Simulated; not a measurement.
# AlSiH (triplet): B2PLYP, RPA-PBE over a scan of the distance Al2–H3, 6-31G

How well do these functionals follow the top wave-function level for AlSiH (triplet) over a scan of the distance Al2–H3?

Computed with an electronic-structure code, Gaussian basis. Level: 6-31G, all electrons in the functionals, frozen cores in the correlation of double hybrids and RPA.

The runs, in order: B2PLYP, RPA-PBE, at 1.301 Å; 1.416 Å; 1.599 Å; 1.794 Å; 1.949 Å; 2.196 Å; 2.546 Å; 3.011 Å; 3.600 Å; 4.390 Å; 5.438 Å.

22 further runs of the same task are left out: 3 for a mislabelled method, 1 for a known fault of the program, 13 that didn't finish, 5 set aside as unsound or not needed.

## Step 1: The system

The geometry derives from a PBE0/def2-TZVP stationary point (not a proven minimum). One bond is set to the value named and the two fragments are kept rigid.

3 atoms, charge 0, spin multiplicity 3.

Atoms are counted from 1 here; the program's logs count them from 0.

Bond lengths: Si1–Al2 2.333 Å, Al2–H3 1.599 Å. Angles: Si1–Al2–H3 180.0°.

No dispersion term is added.

The geometry shown and the zero of energy belong to the point 1.599 Å. The yardstick, FCI, and other wave-function levels (R restricted, U unrestricted, valence and pair active spaces) come from earlier runs.

## Step 2: B2PLYP, 1.301 Å

The input, in.yaml:

```yaml
crystal:
  periodic: [false, false, false]
  atoms:
    - {symbol: Si, position_ang: [0.000000, 0.000000, 1.989311]}
    - {symbol: Al, position_ang: [0.000000, 0.000000, -0.344156]}
    - {symbol: H, position_ang: [0.000000, 0.000000, -1.645156]}
basis:
  gaussian: {orbitals: 6-31G}
magnetization: {spin_polarized: true, initial_magnetization: 2}
hamiltonian: {xc: {name: B2PLYP}}
correlation: {electrons: outside_noble_gas}
```

On the command line:

```bash
$ dft run in.yaml --threads 1 --pin off --events-out ev --progress --plain --max-ram 2393MiB
```

The log of the run:

```text
Functional definition: B2PLYP
  name "B2PLYP"
  cite "Grimme, J. Chem. Phys. 124, 034108 (2006) doi:10.1063/1.2148954"
  cite "Becke, Phys. Rev. A 38, 3098 (1988) doi:10.1103/PhysRevA.38.3098"
  cite "Lee, Yang & Parr, Phys. Rev. B 37, 785 (1988) doi:10.1103/PhysRevB.37.785"
  parameter a = 0.53
  parameter c = 0.27
  exchange = (1 - a)*b88_x + a*exact_x
  correlation = (1 - c)*lyp_c + c*(mp2_os + mp2_ss)
310 factors; integrals over basis functions are off by at most 1.5e-4 eV
mean field evaluation 1: about -14477.1686 eV, gradient 5.4e0 eV
mean field evaluation 2: about -14477.2226 eV, gradient 5.3e0 eV
mean field evaluation 4: about -14477.5248 eV, gradient 7.7e-1 eV
mean field evaluation 8: about -14477.5355 eV, gradient 1.5e-2 eV
mean field evaluation 16: about -14477.5356 eV, gradient 1.4e-5 eV
mean field -14477.53555232 eV, -532.0396183217 hartree, gradient 3.7e-6 eV, S^2 2.003408; 0 other end points of the search recorded, 0 dependent functions left out
10 core orbitals not correlated: weight in the atoms' cores, before any rotation towards them, 1.000 or more for the frozen orbitals, at most 0.000 for the correlated occupied ones
reference -14477.53567893 eV, -532.0396229747 hartree; 5, 3 occupied and 13, 15 virtual orbitals, 310 factors
second order -2.23001297 eV of doubles, -0.00000000 eV of singles
Total energy: -14478.13778244 eV, -532.0617498702 hartree
```

It took 1.1 s on 1 thread of Arm Neoverse V1, shared host.

From the report: ⟨S²⟩ of the determinant 2.003 (pure triplet: 2.00).

## Step 3: B2PLYP, 1.416 Å

The input, in.yaml:

```yaml
crystal:
  periodic: [false, false, false]
  atoms:
    - {symbol: Si, position_ang: [0.000000, 0.000000, 2.027645]}
    - {symbol: Al, position_ang: [0.000000, 0.000000, -0.305822]}
    - {symbol: H, position_ang: [0.000000, 0.000000, -1.721822]}
basis:
  gaussian: {orbitals: 6-31G}
magnetization: {spin_polarized: true, initial_magnetization: 2}
hamiltonian: {xc: {name: B2PLYP}}
correlation: {electrons: outside_noble_gas}
```

The command is unchanged.

The log of the run (excerpt; [...] marks lines left out):

```text
Functional definition: B2PLYP
  name "B2PLYP"
  cite "Grimme, J. Chem. Phys. 124, 034108 (2006) doi:10.1063/1.2148954"
  cite "Becke, Phys. Rev. A 38, 3098 (1988) doi:10.1103/PhysRevA.38.3098"
  cite "Lee, Yang & Parr, Phys. Rev. B 37, 785 (1988) doi:10.1103/PhysRevB.37.785"
[...]
310 factors; integrals over basis functions are off by at most 1.2e-4 eV
[...]
mean field -14478.14098959 eV, -532.0618677312 hartree, gradient 4.5e-6 eV, S^2 2.003323; 0 other end points of the search recorded, 0 dependent functions left out
10 core orbitals not correlated: weight in the atoms' cores, before any rotation towards them, 1.000 or more for the frozen orbitals, at most 0.000 for the correlated occupied ones
reference -14478.14111739 eV, -532.0618724276 hartree; 5, 3 occupied and 13, 15 virtual orbitals, 310 factors
second order -2.25650309 eV of doubles, -0.00000000 eV of singles
Total energy: -14478.75037323 eV, -532.0842621665 hartree
```

It took 1.2 s on 1 thread of Arm Neoverse V1, shared host.

From the report: ⟨S²⟩ of the determinant 2.003 (pure triplet: 2.00).

## Step 4: B2PLYP, 1.599 Å

The input, in.yaml:

```yaml
crystal:
  periodic: [false, false, false]
  atoms:
    - {symbol: Si, position_ang: [0.000000, 0.000000, 2.088600]}
    - {symbol: Al, position_ang: [0.000000, 0.000000, -0.244867]}
    - {symbol: H, position_ang: [0.000000, 0.000000, -1.843733]}
basis:
  gaussian: {orbitals: 6-31G}
magnetization: {spin_polarized: true, initial_magnetization: 2}
hamiltonian: {xc: {name: B2PLYP}}
correlation: {electrons: outside_noble_gas}
```

Launched as before.

The log of the run (excerpt; [...] marks lines left out):

```text
Functional definition: B2PLYP
  name "B2PLYP"
  cite "Grimme, J. Chem. Phys. 124, 034108 (2006) doi:10.1063/1.2148954"
  cite "Becke, Phys. Rev. A 38, 3098 (1988) doi:10.1103/PhysRevA.38.3098"
  cite "Lee, Yang & Parr, Phys. Rev. B 37, 785 (1988) doi:10.1103/PhysRevB.37.785"
[...]
310 factors; integrals over basis functions are off by at most 1.4e-4 eV
[...]
mean field -14478.43809431 eV, -532.0727861281 hartree, gradient 4.7e-6 eV, S^2 2.003284; 0 other end points of the search recorded, 0 dependent functions left out
10 core orbitals not correlated: weight in the atoms' cores, before any rotation towards them, 1.000 or more for the frozen orbitals, at most 0.000 for the correlated occupied ones
reference -14478.43822282 eV, -532.0727908506 hartree; 5, 3 occupied and 13, 15 virtual orbitals, 310 factors
second order -2.31793069 eV of doubles, -0.00000000 eV of singles
Total energy: -14479.06406410 eV, -532.0957900937 hartree
```

Run time: 0.99 s. Hardware: 1 thread of Arm Neoverse V1, shared host.

From the report: ⟨S²⟩ of the determinant 2.003 (pure triplet: 2.00).

## Step 5: B2PLYP, 1.794 Å

The input, in.yaml:

```yaml
crystal:
  periodic: [false, false, false]
  atoms:
    - {symbol: Si, position_ang: [0.000000, 0.000000, 2.153645]}
    - {symbol: Al, position_ang: [0.000000, 0.000000, -0.179822]}
    - {symbol: H, position_ang: [0.000000, 0.000000, -1.973822]}
basis:
  gaussian: {orbitals: 6-31G}
magnetization: {spin_polarized: true, initial_magnetization: 2}
hamiltonian: {xc: {name: B2PLYP}}
correlation: {electrons: outside_noble_gas}
```

Launched as before.

The log of the run (excerpt; [...] marks lines left out):

```text
Functional definition: B2PLYP
  name "B2PLYP"
  cite "Grimme, J. Chem. Phys. 124, 034108 (2006) doi:10.1063/1.2148954"
  cite "Becke, Phys. Rev. A 38, 3098 (1988) doi:10.1103/PhysRevA.38.3098"
  cite "Lee, Yang & Parr, Phys. Rev. B 37, 785 (1988) doi:10.1103/PhysRevB.37.785"
[...]
310 factors; integrals over basis functions are off by at most 1.3e-4 eV
[...]
mean field -14478.26655124 eV, -532.0664820364 hartree, gradient 2.3e-6 eV, S^2 2.003712; 0 other end points of the search recorded, 0 dependent functions left out
10 core orbitals not correlated: weight in the atoms' cores, before any rotation towards them, 1.000 or more for the frozen orbitals, at most 0.000 for the correlated occupied ones
reference -14478.26668020 eV, -532.0664867759 hartree; 5, 3 occupied and 13, 15 virtual orbitals, 310 factors
second order -2.40670486 eV of doubles, -0.00000000 eV of singles
Total energy: -14478.91649052 eV, -532.0903668644 hartree
```

Wall time 0.99 s (1 thread of Arm Neoverse V1, shared host).

From the report: ⟨S²⟩ of the determinant 2.004 (pure triplet: 2.00).

From 1.599 Å: +14.2 kJ/mol.

## Step 6: B2PLYP, 1.949 Å

The input, in.yaml:

```yaml
crystal:
  periodic: [false, false, false]
  atoms:
    - {symbol: Si, position_ang: [0.000000, 0.000000, 2.205311]}
    - {symbol: Al, position_ang: [0.000000, 0.000000, -0.128156]}
    - {symbol: H, position_ang: [0.000000, 0.000000, -2.077156]}
basis:
  gaussian: {orbitals: 6-31G}
magnetization: {spin_polarized: true, initial_magnetization: 2}
hamiltonian: {xc: {name: B2PLYP}}
correlation: {electrons: outside_noble_gas}
```

The command is unchanged.

The log of the run (excerpt; [...] marks lines left out):

```text
Functional definition: B2PLYP
  name "B2PLYP"
  cite "Grimme, J. Chem. Phys. 124, 034108 (2006) doi:10.1063/1.2148954"
  cite "Becke, Phys. Rev. A 38, 3098 (1988) doi:10.1103/PhysRevA.38.3098"
  cite "Lee, Yang & Parr, Phys. Rev. B 37, 785 (1988) doi:10.1103/PhysRevB.37.785"
[...]
310 factors; integrals over basis functions are off by at most 1.2e-4 eV
[...]
mean field -14477.95890056 eV, -532.0551760825 hartree, gradient 4.2e-6 eV, S^2 2.005499; 0 other end points of the search recorded, 0 dependent functions left out
10 core orbitals not correlated: weight in the atoms' cores, before any rotation towards them, 1.000 or more for the frozen orbitals, at most 0.000 for the correlated occupied ones
reference -14477.95903053 eV, -532.0551808589 hartree; 5, 3 occupied and 13, 15 virtual orbitals, 310 factors
second order -2.49118015 eV of doubles, -0.00000000 eV of singles
Total energy: -14478.63164917 eV, -532.0798991380 hartree
```

It took 1 s on 1 thread of Arm Neoverse V1, shared host.

From the report: ⟨S²⟩ of the determinant 2.005 (pure triplet: 2.00).

From 1.599 Å: +41.7 kJ/mol.

## Step 7: B2PLYP, 2.196 Å

The input, in.yaml:

```yaml
crystal:
  periodic: [false, false, false]
  atoms:
    - {symbol: Si, position_ang: [0.000000, 0.000000, 2.287645]}
    - {symbol: Al, position_ang: [0.000000, 0.000000, -0.045822]}
    - {symbol: H, position_ang: [0.000000, 0.000000, -2.241822]}
basis:
  gaussian: {orbitals: 6-31G}
magnetization: {spin_polarized: true, initial_magnetization: 2}
hamiltonian: {xc: {name: B2PLYP}}
correlation: {electrons: outside_noble_gas}
```

Same command.

The log of the run (excerpt; [...] marks lines left out):

```text
Functional definition: B2PLYP
  name "B2PLYP"
  cite "Grimme, J. Chem. Phys. 124, 034108 (2006) doi:10.1063/1.2148954"
  cite "Becke, Phys. Rev. A 38, 3098 (1988) doi:10.1103/PhysRevA.38.3098"
  cite "Lee, Yang & Parr, Phys. Rev. B 37, 785 (1988) doi:10.1103/PhysRevB.37.785"
[...]
310 factors; integrals over basis functions are off by at most 1.1e-4 eV
[...]
mean field -14477.35879015 eV, -532.0331224317 hartree, gradient 6.8e-6 eV, S^2 2.040351; 2 other end points of the search recorded, 0 dependent functions left out
10 core orbitals not correlated: weight in the atoms' cores, before any rotation towards them, 1.000 or more for the frozen orbitals, at most 0.000 for the correlated occupied ones
reference -14477.35892193 eV, -532.0331272747 hartree; 5, 3 occupied and 13, 15 virtual orbitals, 310 factors
second order -2.61820822 eV of doubles, -0.00000000 eV of singles
Total energy: -14478.06583815 eV, -532.0591059666 hartree
```

Run time: 1.4 s. Hardware: 1 thread of Arm Neoverse V1, shared host.

From the report: ⟨S²⟩ of the determinant 2.040 (pure triplet: 2.00).

From 1.599 Å: +96.3 kJ/mol.

## Step 8: B2PLYP, 2.546 Å

The input, in.yaml:

```yaml
crystal:
  periodic: [false, false, false]
  atoms:
    - {symbol: Si, position_ang: [0.000000, 0.000000, -2.404311]}
    - {symbol: Al, position_ang: [0.000000, 0.000000, -0.070844]}
    - {symbol: H, position_ang: [0.000000, 0.000000, 2.475156]}
basis:
  gaussian: {orbitals: 6-31G}
magnetization: {spin_polarized: true, initial_magnetization: 2}
hamiltonian: {xc: {name: B2PLYP}}
correlation: {electrons: outside_noble_gas}
```

Same command.

The log of the run (excerpt; [...] marks lines left out):

```text
Functional definition: B2PLYP
  name "B2PLYP"
  cite "Grimme, J. Chem. Phys. 124, 034108 (2006) doi:10.1063/1.2148954"
  cite "Becke, Phys. Rev. A 38, 3098 (1988) doi:10.1103/PhysRevA.38.3098"
  cite "Lee, Yang & Parr, Phys. Rev. B 37, 785 (1988) doi:10.1103/PhysRevB.37.785"
[...]
310 factors; integrals over basis functions are off by at most 1.1e-4 eV
[...]
mean field -14476.67357293 eV, -532.0079411636 hartree, gradient 1.9e-6 eV, S^2 2.491565; 2 other end points of the search recorded, 0 dependent functions left out
10 core orbitals not correlated: weight in the atoms' cores, before any rotation towards them, 1.000 or more for the frozen orbitals, at most 0.000 for the correlated occupied ones
reference -14476.67370391 eV, -532.0079459768 hartree; 5, 3 occupied and 13, 15 virtual orbitals, 310 factors
second order -2.29776306 eV of doubles, -0.00000000 eV of singles
Total energy: -14477.29409994 eV, -532.0307451102 hartree
```

Wall time 2 s (1 thread of Arm Neoverse V1, shared host).

From the report: ⟨S²⟩ of the determinant 2.492 (pure triplet: 2.00).

From 1.599 Å: +170.8 kJ/mol.

## Step 9: B2PLYP, 3.011 Å

The input, in.yaml:

```yaml
crystal:
  periodic: [false, false, false]
  atoms:
    - {symbol: Si, position_ang: [0.000000, 0.000000, -2.559311]}
    - {symbol: Al, position_ang: [0.000000, 0.000000, -0.225844]}
    - {symbol: H, position_ang: [0.000000, 0.000000, 2.785156]}
basis:
  gaussian: {orbitals: 6-31G}
magnetization: {spin_polarized: true, initial_magnetization: 2}
hamiltonian: {xc: {name: B2PLYP}}
correlation: {electrons: outside_noble_gas}
```

Same command.

The log of the run (excerpt; [...] marks lines left out):

```text
Functional definition: B2PLYP
  name "B2PLYP"
  cite "Grimme, J. Chem. Phys. 124, 034108 (2006) doi:10.1063/1.2148954"
  cite "Becke, Phys. Rev. A 38, 3098 (1988) doi:10.1103/PhysRevA.38.3098"
  cite "Lee, Yang & Parr, Phys. Rev. B 37, 785 (1988) doi:10.1103/PhysRevB.37.785"
[...]
310 factors; integrals over basis functions are off by at most 1.3e-4 eV
[...]
mean field -14476.27957914 eV, -531.9934621586 hartree, gradient 3.9e-6 eV, S^2 2.840316; 8 other end points of the search recorded, 0 dependent functions left out
10 core orbitals not correlated: weight in the atoms' cores, before any rotation towards them, 1.000 or more for the frozen orbitals, at most 0.000 for the correlated occupied ones
reference -14476.27971293 eV, -531.9934670755 hartree; 5, 3 occupied and 13, 15 virtual orbitals, 310 factors
second order -2.04252331 eV of doubles, -0.00000000 eV of singles
Total energy: -14476.83119423 eV, -532.0137336393 hartree
```

It took 4.5 s on 1 thread of Arm Neoverse V1, shared host.

From the report: ⟨S²⟩ of the determinant 2.840 (pure triplet: 2.00). The determinant is far from a pure spin state, so its energy mixes those of several spin states (harmless only where they are near-degenerate, as at dissociation).

From 1.599 Å: +215.4 kJ/mol.

## Step 10: B2PLYP, 3.600 Å

The input, in.yaml:

```yaml
crystal:
  periodic: [false, false, false]
  atoms:
    - {symbol: Si, position_ang: [0.000000, 0.000000, -2.755645]}
    - {symbol: Al, position_ang: [0.000000, 0.000000, -0.422178]}
    - {symbol: H, position_ang: [0.000000, 0.000000, 3.177822]}
basis:
  gaussian: {orbitals: 6-31G}
magnetization: {spin_polarized: true, initial_magnetization: 2}
hamiltonian: {xc: {name: B2PLYP}}
correlation: {electrons: outside_noble_gas}
```

Launched as before.

The log of the run (excerpt; [...] marks lines left out):

```text
Functional definition: B2PLYP
  name "B2PLYP"
  cite "Grimme, J. Chem. Phys. 124, 034108 (2006) doi:10.1063/1.2148954"
  cite "Becke, Phys. Rev. A 38, 3098 (1988) doi:10.1103/PhysRevA.38.3098"
  cite "Lee, Yang & Parr, Phys. Rev. B 37, 785 (1988) doi:10.1103/PhysRevB.37.785"
[...]
310 factors; integrals over basis functions are off by at most 2.6e-4 eV
[...]
mean field -14476.12791037 eV, -531.9878884342 hartree, gradient 1.3e-6 eV, S^2 2.970275; 9 other end points of the search recorded, 0 dependent functions left out
10 core orbitals not correlated: weight in the atoms' cores, before any rotation towards them, 1.000 or more for the frozen orbitals, at most 0.000 for the correlated occupied ones
reference -14476.12805199 eV, -531.9878936387 hartree; 5, 3 occupied and 13, 15 virtual orbitals, 310 factors
second order -1.96413254 eV of doubles, -0.00000000 eV of singles
Total energy: -14476.65836778 eV, -532.0073823844 hartree
```

Wall time 6.5 s (1 thread of Arm Neoverse V1, shared host).

From the report: ⟨S²⟩ of the determinant 2.970 (pure triplet: 2.00). The determinant is far from a pure spin state, so its energy mixes those of several spin states (harmless only where they are near-degenerate, as at dissociation).

From 1.599 Å: +232.1 kJ/mol.

## Step 11: B2PLYP, 4.390 Å

The input, in.yaml:

```yaml
crystal:
  periodic: [false, false, false]
  atoms:
    - {symbol: Si, position_ang: [0.000000, 0.000000, -3.018978]}
    - {symbol: Al, position_ang: [0.000000, 0.000000, -0.685511]}
    - {symbol: H, position_ang: [0.000000, 0.000000, 3.704489]}
basis:
  gaussian: {orbitals: 6-31G}
magnetization: {spin_polarized: true, initial_magnetization: 2}
hamiltonian: {xc: {name: B2PLYP}}
correlation: {electrons: outside_noble_gas}
```

Launched as before.

The log of the run (excerpt; [...] marks lines left out):

```text
Functional definition: B2PLYP
  name "B2PLYP"
  cite "Grimme, J. Chem. Phys. 124, 034108 (2006) doi:10.1063/1.2148954"
  cite "Becke, Phys. Rev. A 38, 3098 (1988) doi:10.1103/PhysRevA.38.3098"
  cite "Lee, Yang & Parr, Phys. Rev. B 37, 785 (1988) doi:10.1103/PhysRevB.37.785"
[...]
311 factors; integrals over basis functions are off by at most 1.0e-4 eV
[...]
mean field -14476.08188937 eV, -531.9861971934 hartree, gradient 3.0e-6 eV, S^2 3.003011; 6 other end points of the search recorded, 0 dependent functions left out
10 core orbitals not correlated: weight in the atoms' cores, before any rotation towards them, 1.000 or more for the frozen orbitals, at most 0.000 for the correlated occupied ones
reference -14476.08203943 eV, -531.9862027084 hartree; 5, 3 occupied and 13, 15 virtual orbitals, 311 factors
second order -1.94551184 eV of doubles, -0.00000000 eV of singles
Total energy: -14476.60732763 eV, -532.0055066935 hartree
```

It took 5.5 s on 1 thread of Arm Neoverse V1, shared host.

From the report: ⟨S²⟩ of the determinant 3.003 (pure triplet: 2.00). The determinant is far from a pure spin state, so its energy mixes those of several spin states (harmless only where they are near-degenerate, as at dissociation).

From 1.599 Å: +237.0 kJ/mol.

## Step 12: B2PLYP, 5.438 Å

The input, in.yaml:

```yaml
crystal:
  periodic: [false, false, false]
  atoms:
    - {symbol: Si, position_ang: [0.000000, 0.000000, -3.368311]}
    - {symbol: Al, position_ang: [0.000000, 0.000000, -1.034844]}
    - {symbol: H, position_ang: [0.000000, 0.000000, 4.403156]}
basis:
  gaussian: {orbitals: 6-31G}
magnetization: {spin_polarized: true, initial_magnetization: 2}
hamiltonian: {xc: {name: B2PLYP}}
correlation: {electrons: outside_noble_gas}
```

Same command.

The log of the run (excerpt; [...] marks lines left out):

```text
Functional definition: B2PLYP
  name "B2PLYP"
  cite "Grimme, J. Chem. Phys. 124, 034108 (2006) doi:10.1063/1.2148954"
  cite "Becke, Phys. Rev. A 38, 3098 (1988) doi:10.1103/PhysRevA.38.3098"
  cite "Lee, Yang & Parr, Phys. Rev. B 37, 785 (1988) doi:10.1103/PhysRevB.37.785"
[...]
310 factors; integrals over basis functions are off by at most 2.5e-4 eV
[...]
mean field -14476.06935054 eV, -531.9857364001 hartree, gradient 2.3e-6 eV, S^2 3.007397; 8 other end points of the search recorded, 0 dependent functions left out
10 core orbitals not correlated: weight in the atoms' cores, before any rotation towards them, 1.000 or more for the frozen orbitals, at most 0.000 for the correlated occupied ones
reference -14476.06952262 eV, -531.9857427239 hartree; 5, 3 occupied and 13, 15 virtual orbitals, 310 factors
second order -1.94244111 eV of doubles, -0.00000000 eV of singles
Total energy: -14476.59398172 eV, -532.0050162404 hartree
```

Run time: 6.5 s. Hardware: 1 thread of Arm Neoverse V1, shared host.

From the report: ⟨S²⟩ of the determinant 3.007 (pure triplet: 2.00). The determinant is far from a pure spin state, so its energy mixes those of several spin states (harmless only where they are near-degenerate, as at dissociation).

From 1.599 Å: +238.3 kJ/mol.

## Step 13: RPA-PBE, 1.301 Å

The input, in.yaml:

```yaml
crystal:
  periodic: [false, false, false]
  atoms:
    - {symbol: Si, position_ang: [0.000000, 0.000000, 1.989311]}
    - {symbol: Al, position_ang: [0.000000, 0.000000, -0.344156]}
    - {symbol: H, position_ang: [0.000000, 0.000000, -1.645156]}
basis:
  gaussian: {orbitals: 6-31G}
magnetization: {spin_polarized: true, initial_magnetization: 2}
hamiltonian: {xc: {name: PBE}}
correlation: {method: rpa, electrons: outside_noble_gas}
```

The command is unchanged.

The log of the run (excerpt; [...] marks lines left out):

```text
Functional definition: PBE
  name "PBE"
  cite "Perdew, Burke & Ernzerhof, Phys. Rev. Lett. 77, 3865 (1996) doi:10.1103/PhysRevLett.77.3865"
  parent pbe
[...]
310 factors; integrals over basis functions are off by at most 1.5e-4 eV
[...]
mean field -14477.82089568 eV, -532.0501044969 hartree, gradient 2.0e-6 eV, S^2 2.003063; 5 other end points of the search recorded, 0 dependent functions left out
10 core orbitals not correlated: weight in the atoms' cores, before any rotation towards them, 1.000 or more for the frozen orbitals, at most 0.000 for the correlated occupied ones
reference -14455.73407630 eV, -531.2384288554 hartree; 5, 3 occupied and 13, 15 virtual orbitals, 310 factors
Total energy: -14459.75198457 eV, -531.3860842610 hartree
```

Wall time 2.8 s (1 thread of Arm Neoverse V1, shared host).

From the report: ⟨S²⟩ of the determinant 2.003 (pure triplet: 2.00).

(Part 1 of 2 ends here.)
